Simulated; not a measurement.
# CHAlN (quartet): one geometry, many settings at a displaced geometry (v2)

Aim: run CHAlN (quartet) at one geometry under a spread of methods and options, and see what each costs and gives.

The runs use an electronic-structure code, Gaussian basis; the settings change from run to run.

21 further runs of the same task are left out: 9 that didn't finish, 12 set aside as unsound or not needed.

## 1. What is computed

The geometry is a PBE0/def2-TZVP stationary point (not a proven minimum) with its atoms shifted at random (size 0.100 Å).

4 atoms, charge 0, spin multiplicity 4.

Atoms are counted from 1 here; the program's logs count them from 0.

Bond lengths: Al1–N2 1.815 Å, Al1–H4 1.535 Å, N2–C3 1.207 Å. Angles: N2–Al1–H4 112.6°, Al1–N2–C3 165.2°.

## 2. BCCD on ROHF/def2-SVP

Input file in.yaml:

```yaml
crystal:
  periodic: [false, false, false]
  atoms:
    - {symbol: Al, position_ang: [0.062483, -0.107129, 1.117255]}
    - {symbol: N, position_ang: [-0.102391, 0.111000, -0.677284]}
    - {symbol: C, position_ang: [-0.025771, 0.008275, -1.877608]}
    - {symbol: H, position_ang: [0.057338, 1.226639, 1.877734]}
basis:
  gaussian: {orbitals: def2-SVP, point_charges: [{charge: 0.50, position_ang: [4.046, 0.946, -0.007]}]}
magnetization: {spin_polarized: false, initial_magnetization: 3}
correlation: {method: bccd, electrons: outside_noble_gas}
scf: {lower_state_search: off}
```

The run is started by

```sh
dft run in.yaml --threads 1 --pin off --events-out ev --progress --plain --max-ram 2393MiB
```

The log of the run:

```text
Functional definition: HF
  name "HF"
  cite "Fock, Z. Phys. 61, 126 (1930) doi:10.1007/BF01340294"
  parent pbe
  exchange = exact_x
  correlation = 0
these checks for a lower state are left out or cut short: stability, starts, cluster_reference, orbital_swaps, neighbouring_geometries, increment
498 factors; integrals over basis functions are off by at most 1.1e-3 eV
mean field evaluation 1: about -9098.4885 eV, gradient 2.1e1 eV
mean field evaluation 2: about -9098.4948 eV, gradient 2.1e1 eV
mean field evaluation 4: about -9101.0224 eV, gradient 6.1e0 eV
mean field evaluation 8: about -9101.5066 eV, gradient 1.1e0 eV
mean field evaluation 16: about -9101.5386 eV, gradient 2.6e-6 eV
mean field -9101.53861259 eV, -334.4753747682 hartree, gradient 2.6e-6 eV, S^2 3.750000; 0 other end points of the search recorded, 0 dependent functions left out
7 core orbitals not correlated: weight in the atoms' cores, before any rotation towards them, 1.000 or more for the frozen orbitals, at most 0.000 for the correlated occupied ones
reference -9101.53861259 eV, -334.4753747682 hartree; 8, 5 occupied and 36, 39 virtual orbitals, 498 factors
second order -7.85037616 eV of doubles, -0.14378890 eV of singles
cycle   1  -8.23050194 eV  change   -2.3e-1 eV  update   1.2e-1
cycle   2  -8.63320875 eV  change   -4.0e-1 eV  update   5.7e-2
cycle   3  -8.80894872 eV  change   -1.8e-1 eV  update   4.9e-2
cycle   4  -8.81489820 eV  change   -5.9e-3 eV  update   3.1e-2
cycle   5  -8.79916470 eV  change    1.6e-2 eV  update   2.1e-2
cycle   6  -8.79251474 eV  change    6.6e-3 eV  update   1.0e-2
cycle   7  -8.78062601 eV  change    1.2e-2 eV  update   4.5e-3
cycle   8  -8.78319342 eV  change   -2.6e-3 eV  update   2.2e-3
cycle   9  -8.78189472 eV  change    1.3e-3 eV  update   1.3e-3
cycle  10  -8.78060339 eV  change    1.3e-3 eV  update   7.5e-4
cycle  11  -8.78141766 eV  change   -8.1e-4 eV  update   5.7e-4
cycle  12  -8.78143362 eV  change   -1.6e-5 eV  update   4.3e-4
cycle  13  -8.78117527 eV  change    2.6e-4 eV  update   2.6e-4
cycle  14  -8.78130212 eV  change   -1.3e-4 eV  update   1.6e-4
cycle  15  -8.78129810 eV  change    4.0e-6 eV  update   1.2e-4
cycle  16  -8.78131147 eV  change   -1.3e-5 eV  update   9.3e-5
cycle  17  -8.78133423 eV  change   -2.3e-5 eV  update   5.7e-5
cycle  18  -8.78133485 eV  change   -6.2e-7 eV  update   3.6e-5
cycle  19  -8.78134545 eV  change   -1.1e-5 eV  update   2.1e-5
cycle  20  -8.78135444 eV  change   -9.0e-6 eV  update   1.3e-5
Total energy: -9110.31996703 eV, -334.7980835916 hartree
Checks for a lower state left out: stability, starts, cluster_reference, orbital_swaps, neighbouring_geometries, increment
```

Run time: 2 s. Hardware: 1 thread of Arm Neoverse V1, shared host.

From the report: correlation -8.7814 eV; largest double amplitude 0.06.

## 3. CCSD on ROHF/cc-pVDZ

Input file in.yaml:

```yaml
crystal:
  periodic: [false, false, false]
  atoms:
    - {symbol: Al, position_ang: [0.062483, -0.107129, 1.117255]}
    - {symbol: N, position_ang: [-0.102391, 0.111000, -0.677284]}
    - {symbol: C, position_ang: [-0.025771, 0.008275, -1.877608]}
    - {symbol: H, position_ang: [0.057338, 1.226639, 1.877734]}
basis:
  gaussian: {orbitals: cc-pVDZ, point_charges: [{charge: -0.50, position_ang: [2.936, -0.628, -0.238]}]}
magnetization: {spin_polarized: false, initial_magnetization: 3}
correlation: {method: ccsd, electrons: outside_noble_gas}
```

The command is unchanged.

The log of the run:

```text
Functional definition: HF
  name "HF"
  cite "Fock, Z. Phys. 61, 126 (1930) doi:10.1007/BF01340294"
  parent pbe
  exchange = exact_x
  correlation = 0
495 factors; integrals over basis functions are off by at most 1.0e-3 eV
mean field evaluation 1: about -9102.8743 eV, gradient 2.0e1 eV
mean field evaluation 2: about -9102.8791 eV, gradient 2.0e1 eV
mean field evaluation 4: about -9105.3394 eV, gradient 6.3e0 eV
mean field evaluation 8: about -9105.8841 eV, gradient 8.2e-1 eV
mean field evaluation 16: about -9102.8737 eV, gradient 2.0e1 eV
mean field evaluation 32: about -9104.5259 eV, gradient 6.2e0 eV
mean field evaluation 64: about -9104.8198 eV, gradient 1.2e0 eV
mean field evaluation 96: about -9105.2176 eV, gradient 2.1e-2 eV
mean field evaluation 128: about -9101.5764 eV, gradient 2.0e1 eV
mean field evaluation 160: about -9105.4520 eV, gradient 2.7e-1 eV
mean field evaluation 192: about -9104.4915 eV, gradient 3.4e0 eV
mean field evaluation 224: about -9104.8477 eV, gradient 2.1e0 eV
mean field evaluation 256: about -9104.9116 eV, gradient 8.6e-1 eV
mean field evaluation 288: about -9101.7799 eV, gradient 2.2e1 eV
mean field evaluation 320: about -9105.2175 eV, gradient 1.9e-2 eV
mean field evaluation 352: about -9104.6360 eV, gradient 4.1e0 eV
mean field evaluation 384: about -9105.4532 eV, gradient 2.8e-4 eV
mean field evaluation 416: about -9104.9276 eV, gradient 4.7e0 eV
mean field -9105.89685482 eV, -334.6355372161 hartree, gradient 8.2e-6 eV, S^2 3.750000; 12 other end points of the search recorded, 0 dependent functions left out
mean field evaluation 448: about -9106.4127 eV, gradient 5.6e-4 eV
mean field evaluation 480: about -9105.3959 eV, gradient 2.4e-4 eV
mean field evaluation 512: about -9105.3951 eV, gradient 1.2e-1 eV
determinant -9105.89685482 eV, -334.6355372161 hartree, with singles and doubles -9114.69041143 eV, -334.9586944611 hartree
determinant -9105.45318160 eV, -334.6192325259 hartree, with singles and doubles -9113.82914423 eV, -334.9270434751 hartree
determinant -9105.21794718 eV, -334.6105878206 hartree, with singles and doubles -9113.32381499 eV, -334.9084729682 hartree
determinant -9105.14604600 eV, -334.6079455010 hartree, with singles and doubles -9113.94229813 eV, -334.9312018044 hartree
determinant -9104.91360792 eV, -334.5994035590 hartree, with singles and doubles -9112.80438163 eV, -334.8893841443 hartree
determinant -9104.74497670 eV, -334.5932064758 hartree, with singles and doubles -9113.07887197 eV, -334.8994714781 hartree
7 core orbitals not correlated: weight in the atoms' cores, before any rotation towards them, 1.000 or more for the frozen orbitals, at most 0.000 for the correlated occupied ones
reference -9105.89685482 eV, -334.6355372161 hartree; 8, 5 occupied and 36, 39 virtual orbitals, 495 factors
second order -7.86251836 eV of doubles, -0.14094540 eV of singles
cycle   1  -8.79424150 eV  change   -6.8e-4 eV  update   6.0e-3
cycle   2  -8.79817945 eV  change   -3.9e-3 eV  update   4.4e-3
cycle   3  -8.79783611 eV  change    3.4e-4 eV  update   2.9e-3
cycle   4  -8.79844384 eV  change   -6.1e-4 eV  update   1.6e-3
cycle   5  -8.80234212 eV  change   -3.9e-3 eV  update   8.8e-4
cycle   6  -8.80461692 eV  change   -2.3e-3 eV  update   5.9e-4
cycle   7  -8.80446376 eV  change    1.5e-4 eV  update   4.0e-4
cycle   8  -8.80420820 eV  change    2.6e-4 eV  update   3.0e-4
cycle   9  -8.80407892 eV  change    1.3e-4 eV  update   2.1e-4
cycle  10  -8.80396873 eV  change    1.1e-4 eV  update   1.2e-4
cycle  11  -8.80407826 eV  change   -1.1e-4 eV  update   7.3e-5
cycle  12  -8.80401805 eV  change    6.0e-5 eV  update   5.4e-5
cycle  13  -8.80400658 eV  change    1.1e-5 eV  update   3.5e-5
cycle  14  -8.80404568 eV  change   -3.9e-5 eV  update   2.2e-5
cycle  15  -8.80405771 eV  change   -1.2e-5 eV  update   1.3e-5
Total energy: -9114.70091253 eV, -334.9590803692 hartree
```

Wall time 9.5 s (1 thread of Arm Neoverse V1, shared host).

From the report: correlation -8.8041 eV; T1 0.068; largest double amplitude 0.06.

## 4. CCSD on ROHF/def2-SVP

in.yaml, as its differences from that of step 3:

```diff
@@ -8,4 +8,6 @@
 basis:
-  gaussian: {orbitals: cc-pVDZ, point_charges: [{charge: -0.50, position_ang: [2.936, -0.628, -0.238]}]}
+  gaussian: {orbitals: def2-SVP}
 magnetization: {spin_polarized: false, initial_magnetization: 3}
-correlation: {method: ccsd, electrons: outside_noble_gas}
+correlation: {method: ccsd, electrons: valence}
+scf: {lower_state_search: light}
+output: {forces: true}
```

Launched as before.

The log of the run:

```text
Functional definition: HF
  name "HF"
  cite "Fock, Z. Phys. 61, 126 (1930) doi:10.1007/BF01340294"
  parent pbe
  exchange = exact_x
  correlation = 0
498 factors; integrals over basis functions are off by at most 1.1e-3 eV
mean field evaluation 1: about -9098.4831 eV, gradient 2.1e1 eV
mean field evaluation 2: about -9098.4892 eV, gradient 2.1e1 eV
mean field evaluation 4: about -9101.0431 eV, gradient 6.1e0 eV
mean field evaluation 8: about -9101.5241 eV, gradient 9.3e-1 eV
mean field evaluation 16: about -9101.5416 eV, gradient 1.8e-6 eV
mean field evaluation 32: about -9101.4241 eV, gradient 8.6e-1 eV
mean field evaluation 64: about -9100.1571 eV, gradient 3.8e0 eV
mean field evaluation 96: about -9100.5380 eV, gradient 2.4e-1 eV
mean field evaluation 128: about -9100.5371 eV, gradient 5.4e-1 eV
mean field evaluation 160: about -9100.5374 eV, gradient 2.9e-1 eV
mean field evaluation 192: about -9100.1864 eV, gradient 2.5e-2 eV
mean field evaluation 224: about -9099.4044 eV, gradient 2.2e0 eV
mean field evaluation 256: about -9097.9691 eV, gradient 1.2e1 eV
mean field evaluation 288: about -9100.2696 eV, gradient 4.8e0 eV
mean field evaluation 320: about -9096.5526 eV, gradient 9.7e0 eV
mean field evaluation 352: about -9096.0652 eV, gradient 1.1e0 eV
mean field evaluation 384: about -9100.1865 eV, gradient 3.2e-4 eV
mean field evaluation 416: about -9100.1803 eV, gradient 7.5e-2 eV
mean field -9101.54155944 eV, -334.4754830631 hartree, gradient 1.9e-6 eV, S^2 3.750000; 11 other end points of the search recorded, 0 dependent functions left out
mean field evaluation 448: about -9102.0858 eV, gradient 2.1e-1 eV
mean field evaluation 480: about -9100.4488 eV, gradient 7.3e-2 eV
determinant -9101.54155944 eV, -334.4754830631 hartree, with singles and doubles -9110.28842148 eV, -334.7969243142 hartree
determinant -9101.00285547 eV, -334.4556860571 hartree, with singles and doubles -9109.29221993 eV, -334.7603145825 hartree
determinant -9100.18649139 eV, -334.4256852305 hartree, with singles and doubles -9108.44754263 eV, -334.7292732641 hartree
determinant -9099.38914647 eV, -334.3963833451 hartree, with singles and doubles -9107.16822959 eV, -334.6822593770 hartree
7 core orbitals not correlated: weight in the atoms' cores, before any rotation towards them, 1.000 or more for the frozen orbitals, at most 0.000 for the correlated occupied ones
reference -9101.54155944 eV, -334.4754830631 hartree; 8, 5 occupied and 36, 39 virtual orbitals, 498 factors
second order -7.82457684 eV of doubles, -0.13987608 eV of singles
cycle   1  -8.74740558 eV  change   -5.4e-4 eV  update   5.6e-3
cycle   2  -8.75072581 eV  change   -3.3e-3 eV  update   4.1e-3
cycle   3  -8.75040639 eV  change    3.2e-4 eV  update   2.7e-3
cycle   4  -8.75063809 eV  change   -2.3e-4 eV  update   1.5e-3
cycle   5  -8.75435769 eV  change   -3.7e-3 eV  update   8.5e-4
cycle   6  -8.75652018 eV  change   -2.2e-3 eV  update   5.5e-4
cycle   7  -8.75637620 eV  change    1.4e-4 eV  update   3.7e-4
cycle   8  -8.75612179 eV  change    2.5e-4 eV  update   2.6e-4
cycle   9  -8.75598950 eV  change    1.3e-4 eV  update   1.8e-4
cycle  10  -8.75588765 eV  change    1.0e-4 eV  update   9.4e-5
cycle  11  -8.75597189 eV  change   -8.4e-5 eV  update   5.5e-5
cycle  12  -8.75593353 eV  change    3.8e-5 eV  update   4.0e-5
cycle  13  -8.75591965 eV  change    1.4e-5 eV  update   2.5e-5
cycle  14  -8.75594767 eV  change   -2.8e-5 eV  update   1.4e-5
cycle  15  -8.75596161 eV  change   -1.4e-5 eV  update   8.1e-6
cycle  16  -8.75595943 eV  change    2.2e-6 eV  update   4.8e-6
cycle  17  -8.75595094 eV  change    8.5e-6 eV  update   3.0e-6
cycle  18  -8.75594763 eV  change    3.3e-6 eV  update   1.7e-6
cycle  19  -8.75594890 eV  change   -1.3e-6 eV  update   8.8e-7
cycle  20  -8.75594893 eV  change   -2.8e-8 eV  update   3.6e-7
cycle  21  -8.75594931 eV  change   -3.9e-7 eV  update   2.1e-7
the calculation of the forces begins
Total energy: -9110.29750876 eV, -334.7972582654 hartree
Atom 0 at     0.062483    -0.107129     1.117255 Å, force    -0.073169    -0.604044     0.067214 eV/Å
Atom 1 at    -0.102391     0.111000    -0.677284 Å, force     0.311331    -0.098214    -0.165354 eV/Å
Atom 2 at    -0.025771     0.008275    -1.877608 Å, force    -0.210252     0.074108    -0.276740 eV/Å
Atom 3 at     0.057338     1.226639     1.877734 Å, force    -0.027909     0.628149     0.374881 eV/Å
Dipole moment:     0.034031    -0.106186    -0.395965 e Å
```

Wall time 12 s (1 thread of Arm Neoverse V1, shared host).

From the report: correlation -8.7559 eV; T1 0.069; largest double amplitude 0.06.

## 5. CCSDT on ROHF/STO-3G

in.yaml, as its differences from that of step 4:

```diff
@@ -8,6 +8,6 @@
 basis:
-  gaussian: {orbitals: def2-SVP}
+  gaussian: {orbitals: STO-3G, fitting: {mean_field: def2-universal-jkfit}}
 magnetization: {spin_polarized: false, initial_magnetization: 3}
-correlation: {method: ccsd, electrons: valence}
-scf: {lower_state_search: light}
+hamiltonian: {pseudopotentials: {relativity: none}}
+correlation: {method: ccsdt, electrons: valence}
 output: {forces: true}
```

Same command.

The log of the run:

```text
Functional definition: HF
  name "HF"
  cite "Fock, Z. Phys. 61, 126 (1930) doi:10.1007/BF01340294"
  parent pbe
  exchange = exact_x
  correlation = 0
298 factors; integrals over basis functions are off by at most 7.0e-3 eV
mean field evaluation 1: about -8990.3964 eV, gradient 1.3e1 eV
mean field evaluation 2: about -8992.1850 eV, gradient 7.1e0 eV
mean field evaluation 4: about -8993.1870 eV, gradient 1.9e0 eV
mean field evaluation 8: about -8993.2315 eV, gradient 2.3e-2 eV
mean field evaluation 16: about -8993.2228 eV, gradient 6.0e-1 eV
mean field evaluation 32: about -8993.1756 eV, gradient 7.9e-1 eV
mean field evaluation 64: about -8991.9648 eV, gradient 2.2e0 eV
mean field evaluation 96: about -8992.3378 eV, gradient 5.0e-1 eV
mean field evaluation 128: about -8991.7873 eV, gradient 7.0e-1 eV
mean field -8993.23154416 eV, -330.4951634166 hartree, gradient 1.8e-6 eV, S^2 3.750000; 9 other end points of the search recorded, 0 dependent functions left out
mean field evaluation 160: about -8993.7792 eV, gradient 7.1e-1 eV
mean field evaluation 192: about -8992.0290 eV, gradient 1.9e0 eV
7 core orbitals not correlated: weight in the atoms' cores, before any rotation towards them, 1.000 or more for the frozen orbitals, at most 0.000 for the correlated occupied ones
reference -8993.23154416 eV, -330.4951634166 hartree; 8, 5 occupied and 5, 8 virtual orbitals, 298 factors
second order -3.30456406 eV of doubles, -0.06728009 eV of singles
cycle   1  -3.68322771 eV  change   -3.1e-1 eV  update   1.2e-1
cycle   2  -4.05908515 eV  change   -3.8e-1 eV  update   5.7e-2
cycle   3  -4.32711091 eV  change   -2.7e-1 eV  update   4.5e-2
cycle   4  -4.37711607 eV  change   -5.0e-2 eV  update   2.2e-2
cycle   5  -4.39149029 eV  change   -1.4e-2 eV  update   1.5e-2
cycle   6  -4.40817344 eV  change   -1.7e-2 eV  update   7.4e-3
cycle   7  -4.41484737 eV  change   -6.7e-3 eV  update   4.4e-3
cycle   8  -4.41197927 eV  change    2.9e-3 eV  update   2.5e-3
cycle   9  -4.41558347 eV  change   -3.6e-3 eV  update   1.6e-3
cycle  10  -4.41702201 eV  change   -1.4e-3 eV  update   1.2e-3
cycle  11  -4.41773673 eV  change   -7.1e-4 eV  update   8.4e-4
cycle  12  -4.41735465 eV  change    3.8e-4 eV  update   5.3e-4
cycle  13  -4.41714927 eV  change    2.1e-4 eV  update   3.0e-4
cycle  14  -4.41706641 eV  change    8.3e-5 eV  update   2.2e-4
cycle  15  -4.41724939 eV  change   -1.8e-4 eV  update   1.6e-4
cycle  16  -4.41724696 eV  change    2.4e-6 eV  update   1.1e-4
cycle  17  -4.41721803 eV  change    2.9e-5 eV  update   8.2e-5
cycle  18  -4.41720297 eV  change    1.5e-5 eV  update   5.8e-5
cycle  19  -4.41717259 eV  change    3.0e-5 eV  update   3.3e-5
cycle  20  -4.41717049 eV  change    2.1e-6 eV  update   2.0e-5
cycle  21  -4.41718263 eV  change   -1.2e-5 eV  update   1.3e-5
cycle  22  -4.41718381 eV  change   -1.2e-6 eV  update   7.9e-6
cycle  23  -4.41718336 eV  change    4.5e-7 eV  update   5.2e-6
cycle  24  -4.41718130 eV  change    2.1e-6 eV  update   3.5e-6
cycle  25  -4.41717900 eV  change    2.3e-6 eV  update   2.5e-6
cycle  26  -4.41717997 eV  change   -9.7e-7 eV  update   1.7e-6
cycle  27  -4.41718147 eV  change   -1.5e-6 eV  update   1.2e-6
cycle  28  -4.41718259 eV  change   -1.1e-6 eV  update   8.0e-7
cycle  29  -4.41718356 eV  change   -9.7e-7 eV  update   5.4e-7
cycle  30  -4.41718343 eV  change    1.2e-7 eV  update   3.4e-7
cycle  31  -4.41718335 eV  change    8.0e-8 eV  update   2.3e-7
the calculation of the forces begins
Total energy: -8997.64872751 eV, -330.6574919107 hartree
Atom 0 at     0.062483    -0.107129     1.117255 Å, force    -0.132482     0.118066    -1.234989 eV/Å
Atom 1 at    -0.102391     0.111000    -0.677284 Å, force    -0.172977     0.583764     7.840743 eV/Å
Atom 2 at    -0.025771     0.008275    -1.877608 Å, force     0.340638    -0.569086    -6.283874 eV/Å
Atom 3 at     0.057338     1.226639     1.877734 Å, force    -0.035179    -0.132744    -0.321880 eV/Å
Dipole moment:     0.044060    -0.305778     0.051996 e Å
```

It took 3.9 s on 1 thread of Arm Neoverse V1, shared host.

From the report: correlation -4.4172 eV; T1 0.058; largest double amplitude 0.13.

(Continued in part 2 of 2.)
